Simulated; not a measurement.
# CHB (triplet): correlated methods under varied settings at distance B1–C2 = 3.955 Å, part 2 of 2

Gaussian basis; the settings change from run to run. The steps go on from the part before.

### 4 CISD/6-31G

Input file in.yaml:

```yaml
crystal:
  periodic: [false, false, false]
  atoms:
    - {symbol: B, position_ang: [0.000000, 0.000000, 0.925429]}
    - {symbol: C, position_ang: [0.000000, 0.000000, -3.029571]}
    - {symbol: H, position_ang: [0.000000, 0.000000, 2.104141]}
basis:
  gaussian: {orbitals: 6-31G}
magnetization: {spin_polarized: false, initial_magnetization: 2}
correlation: {active_space: {ras: {orbitals: [3, 2, 13], electrons: 8, max_holes: 2, max_particles: 2}, fixed_orbitals: true}}
scf: {lower_state_search: off}
output: {forces: true}
```

Launch:

```console
> dft run in.yaml --threads 1 --pin off --events-out ev --progress --plain --max-ram 2393MiB
```

Standard output (excerpt; [...] marks lines left out):

```text
Functional definition: HF
  name "HF"
  cite "Fock, Z. Phys. 61, 126 (1930) doi:10.1007/BF01340294"
  parent pbe
[...]
285 factors; integrals over basis functions are off by at most 2.6e-4 eV
[...]
mean field -1708.52660804 eV, -62.7871947644 hartree, gradient 1.1e-6 eV, S^2 2.000000; 0 other end points of the search recorded, 0 dependent functions left out
reference -1708.52660804 eV, -62.7871947644 hartree; 7, 5 occupied and 13, 15 virtual orbitals, 285 factors
state -1711.04150771 eV, -62.8796156229 hartree
[...]
Total energy: -1711.04150771 eV, -62.8796156229 hartree
Atom 0 at     0.000000     0.000000     0.925429 Å, force     0.000000    -0.000000    -1.802993 eV/Å
Atom 1 at     0.000000     0.000000    -3.029571 Å, force     0.000000    -0.000000     0.095704 eV/Å
Atom 2 at     0.000000     0.000000     2.104141 Å, force    -0.000000     0.000000     1.707289 eV/Å
Dipole moment:    -0.000000    -0.000000     0.315633 e Å
Checks for a lower state left out: starts, cluster_reference, orbital_swaps, neighbouring_geometries, increment
```

Run time: 0.72 s. Hardware: 1 thread of Arm Neoverse V1, shared host.

From the report: 3,908 determinants.

### 5 CISD/6-31++G**

Input file in.yaml:

```yaml
crystal:
  periodic: [false, false, false]
  atoms:
    - {symbol: B, position_ang: [0.000000, 0.000000, 0.925429]}
    - {symbol: C, position_ang: [0.000000, 0.000000, -3.029571]}
    - {symbol: H, position_ang: [0.000000, 0.000000, 2.104141]}
basis:
  gaussian: {orbitals: "6-31++G**"}
magnetization: {spin_polarized: false, initial_magnetization: 2}
correlation: {active_space: {ras: {orbitals: [3, 2, 37], electrons: 8, max_holes: 2, max_particles: 2}, fixed_orbitals: true}}
scf: {lower_state_search: full}
output: {forces: true}
```

Same command.

Standard output (excerpt; [...] marks lines left out):

```text
Functional definition: HF
  name "HF"
  cite "Fock, Z. Phys. 61, 126 (1930) doi:10.1007/BF01340294"
  parent pbe
[...]
389 factors; integrals over basis functions are off by at most 1.5e-3 eV
[...]
mean field -1709.01459162 eV, -62.8051278304 hartree, gradient 5.6e-6 eV, S^2 2.000000; 15 other end points of the search recorded, 0 dependent functions left out
reference -1709.01459162 eV, -62.8051278304 hartree; 7, 5 occupied and 37, 39 virtual orbitals, 389 factors
state -1713.11035549 eV, -62.9556443762 hartree
[...]
Total energy: -1713.11035549 eV, -62.9556443762 hartree
Atom 0 at     0.000000     0.000000     0.925429 Å, force    -0.000000    -0.000000    -1.126871 eV/Å
Atom 1 at     0.000000     0.000000    -3.029571 Å, force     0.000000     0.000000     0.065813 eV/Å
Atom 2 at     0.000000     0.000000     2.104141 Å, force     0.000000     0.000000     1.061058 eV/Å
Dipole moment:    -0.000000     0.000000     0.368566 e Å
```

Wall time 3.3 s (1 thread of Arm Neoverse V1, shared host).

From the report: 30,604 determinants.

### 6 BCCD(T) on ROHF/def2-mTZVP

Input file in.yaml:

```yaml
crystal:
  periodic: [false, false, false]
  atoms:
    - {symbol: B, position_ang: [0.000000, 0.000000, 0.925429]}
    - {symbol: C, position_ang: [0.000000, 0.000000, -3.029571]}
    - {symbol: H, position_ang: [0.000000, 0.000000, 2.104141]}
basis:
  gaussian: {orbitals: def2-mTZVP, fitting: {mean_field: def2-universal-jkfit}}
magnetization: {spin_polarized: false, initial_magnetization: 2}
correlation: {method: bccd_t, electrons: all, diis_vectors: 12}
accuracy: high
output: {forces: true}
```

Same command.

Standard output (excerpt; [...] marks lines left out):

```text
Functional definition: HF
  name "HF"
  cite "Fock, Z. Phys. 61, 126 (1930) doi:10.1007/BF01340294"
  parent pbe
[...]
168 factors; integrals over basis functions are off by at most 4.0e-1 eV
[...]
mean field -1709.32013836 eV, -62.8163564659 hartree, gradient 1.1e-8 eV, S^2 2.000000; 11 other end points of the search recorded, 0 dependent functions left out
[...]
determinant -1709.32013836 eV, -62.8163564659 hartree, with singles and doubles -1714.41246001 eV, -63.0034958347 hartree
determinant -1709.22217511 eV, -62.8127563829 hartree, with singles and doubles -1714.33445016 eV, -63.0006290256 hartree
determinant -1706.58867031 eV, -62.7159768666 hartree, with singles and doubles -1711.53489794 eV, -62.8977473794 hartree
determinant -1706.57186506 eV, -62.7153592851 hartree, with singles and doubles -1711.52403255 eV, -62.8973480836 hartree
[...]
determinant -1709.32013836 eV, -62.8163564659 hartree, with singles and doubles -1714.41152724 eV, -63.0034615563 hartree
determinant -1709.22217511 eV, -62.8127563829 hartree, with singles and doubles -1714.33427044 eV, -63.0006224212 hartree
reference -1709.32013836 eV, -62.8163564659 hartree; 7, 5 occupied and 34, 36 virtual orbitals, 168 factors
second order -3.81370305 eV of doubles, -0.07555253 eV of singles
cycle   1  -5.09276188 eV  change   -1.4e-3 eV  update   2.4e-3
[...]
cycle  25  -5.09043932 eV  change  -3.7e-10 eV  update  8.6e-10
perturbative correction -0.08121770 eV, -0.0029846954 hartree
[...]
Total energy: -1714.49179538 eV, -63.0064113561 hartree
Atom 0 at     0.000000     0.000000     0.925429 Å, force     0.000000     0.000000    -1.122228 eV/Å
Atom 1 at     0.000000     0.000000    -3.029571 Å, force     0.000000     0.000000     0.068437 eV/Å
Atom 2 at     0.000000     0.000000     2.104141 Å, force    -0.000000    -0.000000     1.053791 eV/Å
Dipole moment:     0.000000    -0.000000     0.355110 e Å
```

Run time: 10 s. Hardware: 1 thread of Arm Neoverse V1, shared host.

From the report: correlation -5.1717 eV; largest double amplitude 0.10.

### 7 HF/6-31G

Input file in.yaml:

```yaml
crystal:
  periodic: [false, false, false]
  atoms:
    - {symbol: B, position_ang: [0.000000, 0.000000, 0.925429]}
    - {symbol: C, position_ang: [0.000000, 0.000000, -3.029571]}
    - {symbol: H, position_ang: [0.000000, 0.000000, 2.104141]}
basis:
  gaussian: {orbitals: 6-31G, point_charges: [{charge: 0.50, position_ang: [3.624, 0.741, -0.261]}]}
magnetization: {spin_polarized: true, initial_magnetization: 2}
hamiltonian: {xc: hf}
output: {forces: true, orbitals: {seedname: orbitals}}
```

Same command.

Standard output (excerpt; [...] marks lines left out):

```text
Functional definition: HF
  name "HF"
  cite "Fock, Z. Phys. 61, 126 (1930) doi:10.1007/BF01340294"
  parent pbe
[...]
285 factors; integrals over basis functions are off by at most 2.6e-4 eV
[...]
mean field -1708.77560533 eV, -62.7963452461 hartree, gradient 7.0e-6 eV, S^2 2.467849; 4 other end points of the search recorded, 0 dependent functions left out
[...]
reference -1708.77560533 eV, -62.7963452461 hartree; 7, 5 occupied and 13, 15 virtual orbitals, 285 factors
Total energy: -1708.77560533 eV, -62.7963452461 hartree
Atom 0 at     0.000000     0.000000     0.925429 Å, force     0.156301     0.031958    -0.839501 eV/Å
Atom 1 at     0.000000     0.000000    -3.029571 Å, force     0.014769     0.003020     0.064235 eV/Å
Atom 2 at     0.000000     0.000000     2.104141 Å, force    -0.128856    -0.026346     0.819474 eV/Å
Dipole moment:    -0.081128    -0.016588     0.276325 e Å
```

Run time: 0.27 s. Hardware: 1 thread of Arm Neoverse V1, shared host.

From the report: ⟨S²⟩ of the determinant 2.468 (pure triplet: 2.00).

### 8 NEVPT2(4,9)/6-31G

Input file in.yaml:

```yaml
crystal:
  periodic: [false, false, false]
  atoms:
    - {symbol: B, position_ang: [0.000000, 0.000000, 0.925429]}
    - {symbol: C, position_ang: [0.000000, 0.000000, -3.029571]}
    - {symbol: H, position_ang: [0.000000, 0.000000, 2.104141]}
basis:
  gaussian: {orbitals: 6-31G, fitting: {mean_field: def2-universal-jkfit}}
magnetization: {spin_polarized: false, initial_magnetization: 2}
correlation: {method: sc_nevpt2, electrons: all, active_space: {window: {electrons: 4, orbitals: 9}, states: [{multiplicity: 3, weights: [1, 1, 1, 1]}, {multiplicity: 5, weights: [1]}], root: 3}}
scf: {lower_state_search: off}
output: {forces: true}
```

The command is unchanged.

Standard output (excerpt; [...] marks lines left out):

```text
Functional definition: HF
  name "HF"
  cite "Fock, Z. Phys. 61, 126 (1930) doi:10.1007/BF01340294"
  parent pbe
[...]
168 factors; integrals over basis functions are off by at most 4.9e-2 eV
[...]
mean field -1708.52642712 eV, -62.7871881158 hartree, gradient 1.1e-6 eV, S^2 2.000000; 0 other end points of the search recorded, 0 dependent functions left out
reference -1708.52642712 eV, -62.7871881158 hartree; 7, 5 occupied and 13, 15 virtual orbitals, 168 factors
state -1709.38345121 eV, -62.8186831701 hartree
state -1709.31235809 eV, -62.8160705465 hartree
state -1709.31232248 eV, -62.8160692377 hartree
state -1708.30598113 eV, -62.7790868753 hartree
state -1709.38345121 eV, -62.8186831701 hartree; corrected -1710.59527738 eV, -62.8632169607 hartree
state -1709.31235809 eV, -62.8160705465 hartree; corrected -1710.52162834 eV, -62.8605104084 hartree
state -1709.31232248 eV, -62.8160692377 hartree; corrected -1710.52159147 eV, -62.8605090532 hartree
state -1708.30598113 eV, -62.7790868753 hartree; corrected -1709.55651858 eV, -62.8250432786 hartree
state -1708.29668170 eV, -62.7787451274 hartree
state -1708.29668170 eV, -62.7787451274 hartree; corrected -1709.54819351 eV, -62.8247373380 hartree
[...]
Total energy: -1709.55651858 eV, -62.8250432786 hartree
Atom 0 at     0.000000     0.000000     0.925429 Å, force     0.000000    -0.000000    -0.305085 eV/Å
Atom 1 at     0.000000     0.000000    -3.029571 Å, force    -0.000000    -0.000000     0.025084 eV/Å
Atom 2 at     0.000000     0.000000     2.104141 Å, force    -0.000000     0.000000     0.280002 eV/Å
Dipole moment:    -0.000000    -0.000000     0.005936 e Å
Checks for a lower state left out: stability, starts, cluster_reference, orbital_swaps, neighbouring_geometries, increment
```

Wall time 4.4 s (1 thread of Arm Neoverse V1, shared host).

From the report: 656 determinants; active occupations (of the averaged states) 1.51, 0.80, 0.60, 0.60, 0.44, 0.04, 0.01, 0.00, 0.00.

### 9 CCSD(T) on ROHF/STO-3G

Input file in.yaml:

```yaml
crystal:
  periodic: [false, false, false]
  atoms:
    - {symbol: B, position_ang: [0.000000, 0.000000, 0.925429]}
    - {symbol: C, position_ang: [0.000000, 0.000000, -3.029571]}
    - {symbol: H, position_ang: [0.000000, 0.000000, 2.104141]}
basis:
  gaussian: {orbitals: STO-3G, fitting: {mean_field: def2-universal-jkfit}}
magnetization: {spin_polarized: false, initial_magnetization: 2}
correlation: {method: ccsd_t, electrons: outside_noble_gas, diis_vectors: 4}
output: {forces: true}
```

Launched as before.

Standard output (excerpt; [...] marks lines left out):

```text
Functional definition: HF
  name "HF"
  cite "Fock, Z. Phys. 61, 126 (1930) doi:10.1007/BF01340294"
  parent pbe
[...]
168 factors; integrals over basis functions are off by at most 3.8e-3 eV
[...]
mean field -1685.80146239 eV, -61.9520610656 hartree, gradient 1.7e-6 eV, S^2 2.000000; 12 other end points of the search recorded, 0 dependent functions left out
[...]
determinant -1685.80146239 eV, -61.9520610656 hartree, with singles and doubles -1687.84424701 eV, -62.0271320158 hartree
determinant -1685.75938745 eV, -61.9505148402 hartree, with singles and doubles -1687.80984271 eV, -62.0258676811 hartree
determinant -1682.77867753 eV, -61.8409757709 hartree, with singles and doubles -1684.69918213 eV, -61.9115530131 hartree
determinant -1682.77634762 eV, -61.8408901482 hartree, with singles and doubles -1684.69637581 eV, -61.9114498829 hartree
[...]
unrestricted determinant -1686.11399594 eV, -61.9635464616 hartree, S^2 2.5318
2 core orbitals not correlated: weight in the atoms' cores, before any rotation towards them, 1.000 or more for the frozen orbitals, at most 0.000 for the correlated occupied ones
reference -1685.80146239 eV, -61.9520610656 hartree; 5, 3 occupied and 4, 6 virtual orbitals, 168 factors
second order -1.02748673 eV of doubles, -0.00005887 eV of singles
cycle   1  -2.04097869 eV  change    4.2e-6 eV  update   6.8e-6
[...]
cycle  23  -2.04097422 eV  change    1.1e-8 eV  update   1.8e-8
perturbative correction -0.00139097 eV, -0.0000511172 hartree
[...]
Total energy: -1687.84382758 eV, -62.0271166019 hartree
Atom 0 at     0.000000     0.000000     0.925429 Å, force     0.000000     0.000000    -1.873308 eV/Å
Atom 1 at     0.000000     0.000000    -3.029571 Å, force     0.000000     0.000000     0.032371 eV/Å
Atom 2 at     0.000000     0.000000     2.104141 Å, force    -0.000000    -0.000000     1.840938 eV/Å
Dipole moment:     0.000000    -0.000000     0.157084 e Å
```

Wall time 0.63 s (1 thread of Arm Neoverse V1, shared host).

From the report: correlation -2.0424 eV; T1 0.007; largest double amplitude 0.16.

### 10 CASCI(2,7)/6-31G

Input file in.yaml:

```yaml
crystal:
  periodic: [false, false, false]
  atoms:
    - {symbol: B, position_ang: [0.000000, 0.000000, 0.925429]}
    - {symbol: C, position_ang: [0.000000, 0.000000, -3.029571]}
    - {symbol: H, position_ang: [0.000000, 0.000000, 2.104141]}
basis:
  gaussian: {orbitals: 6-31G}
magnetization: {spin_polarized: false, initial_magnetization: 2}
correlation: {active_space: {window: {electrons: 2, orbitals: 7}, fixed_orbitals: true, states: [{multiplicity: 3, weights: [0.5, 1, 0.5]}], root: 0}}
```

The command is unchanged.

Standard output:

```text
Functional definition: HF
  name "HF"
  cite "Fock, Z. Phys. 61, 126 (1930) doi:10.1007/BF01340294"
  parent pbe
  exchange = exact_x
  correlation = 0
436 factors; integrals over basis functions are off by at most 1.2e-7 eV
mean field evaluation 1: about -1707.6528 eV, gradient 9.7e0 eV
mean field evaluation 2: about -1707.6508 eV, gradient 9.7e0 eV
mean field evaluation 4: about -1708.5077 eV, gradient 1.1e0 eV
mean field evaluation 8: about -1708.5266 eV, gradient 4.9e-5 eV
mean field evaluation 16: about -1708.4359 eV, gradient 1.0e-6 eV
mean field evaluation 32: about -1708.5188 eV, gradient 2.1e-1 eV
mean field -1708.52660663 eV, -62.7871947126 hartree, gradient 1.1e-6 eV, S^2 2.000000; 7 other end points of the search recorded, 0 dependent functions left out
reference -1708.52660663 eV, -62.7871947126 hartree; 7, 5 occupied and 13, 15 virtual orbitals, 436 factors
state -1708.52660669 eV, -62.7871947148 hartree
state -1707.78126680 eV, -62.7598039793 hartree
state -1707.78126680 eV, -62.7598039793 hartree
Total energy: -1708.52660669 eV, -62.7871947148 hartree
```

Wall time 0.18 s (1 thread of Arm Neoverse V1, shared host).

From the report: 8 determinants; active occupations (of the averaged states) 0.75, 0.75, 0.50, 0.00, 0.00, 0.00, 0.00. With so small a space the active step adds no correlation: the energy is the mean field's.

### 11 The runs in one table

Where basis and cores are those of an earlier FCI/6-31G run (-1711.2406 eV), and the state is the same kind, the miss against it is given.

```
                                                level         correlated  functions  energy (eV)  from FCI (meV)    time
                                    CASCI(4,6)/STO-3G                            11   -1686.4465                  0.09 s
MRCISD+Q(relaxed)(6,6)/6-31G (mean of several states)            valence         20   -1710.8334                     8 s
                                           CISD/6-31G  outside noble gas         20   -1711.0415           199.1  0.72 s
                                       CISD/6-31++G**            valence         44   -1713.1104                   3.3 s
                           BCCD(T) on ROHF/def2-mTZVP                all         41   -1714.4918                    10 s
                     HF/6-31G (beside a point charge)                            20   -1708.7756                  0.27 s
     NEVPT2(4,9)/6-31G (excited root 3 of an average)                all         20   -1709.5565                   4.4 s
                               CCSD(T) on ROHF/STO-3G  outside noble gas         11   -1687.8438                  0.63 s
         CASCI(2,7)/6-31G (lowest root of an average)                            20   -1708.5266                  0.18 s
```

### 12 Outcome

The summary covers parts 1 to 2.

| quantity | value |
| --- | --- |
| runs | 9 |
| quickest | CASCI(4,6)/STO-3G, 0.09 s |
| slowest | BCCD(T) on ROHF/def2-mTZVP, 10 s |

Total energies in different bases, with other cores or another treatment of relativity can't be set against each other. BCCD(T) on ROHF/def2-mTZVP took 111 times as long as CASCI(4,6)/STO-3G; the jobs differ in more than the method.
